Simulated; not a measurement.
According to LDA (plane waves, PAW), Cd in the hcp (Mg type) structure (P6_3/mmc) relaxes to a = 2.921 Å, c = 5.389 Å. Cd has 12 nearest neighbours from 2.92 Å (anticuboctahedral).

Electronic character: metallic (no gap).

Measured, for comparison: V (Å³/atom) 21.01 [static lattice; 0 K; as given in K. Lejaeghere, V. Van Speybroeck, G. Van Oost et al., Critical reviews in solid state and materials sciences (2013), arXiv:1204.2733] against 19.91. The calculation is for a static lattice.

The LDA relaxation kept the symmetry of its start. Axis ratios of metals converge slowly with the k-mesh, so a and c are less sure than the volume. Scalar-relativistic: spin–orbit coupling is off unless named, which matters more the heavier the elements.

Potentials: the later of the program's two PAW sets.
